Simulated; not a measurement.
CuAu (L1₀ or tetragonal B2, space group No. 123), plane-wave PAW r²SCAN, all energies at zero smearing, with the estimated change up to a 700 eV cutoff added, with one set of potentials and settings (totals compare only within such a set). Cell of 2 atoms (1 Cu, 1 Au): -19796.511 eV.

| element | reference phase | E (eV/atom) |
|---|---|---|
| Cu | Fm-3m, 1 atoms in the cell | -6631.2549 |
| Au | Fm-3m, 1 atoms in the cell | -13165.1381 |

Formation energy per atom, worked out: (-19796.511 − 1×(-6631.2549) − 1×(-13165.1381))/2 = -0.059 eV/atom (-6 kJ per mol of atoms), at 0 K, without zero-point energy or fitted corrections.

Measured, for comparison: ΔH_f (eV/atom) -0.09 [room temperature; 320 K; as given in Niraj K. Nepal, Santosh Adhikari, Jefferson E. Bates et al., Physical review. B. (2019), arXiv:1905.09348] against -0.06. The calculation is for a static lattice.

Space group P4/mmm (L1₀ or tetragonal B2). Its axis ratio c/a = 1.22 departs by over 6 % from that of the usual cell of this phase: another minimum, or an error of the functional. The cell was relaxed with r²SCAN under the symmetry of its start; its stability against distortions is not shown here. The run is not spin-polarised. The references are the lowest solids computed at this level, not always the standard phases. Spin–orbit coupling is left out wherever it is not named.

Potentials: the earlier of the program's two PAW sets. The files were generated under PBE; for other functionals the program regenerates the frozen cores, and for LDA and PBEsol the local potential too.
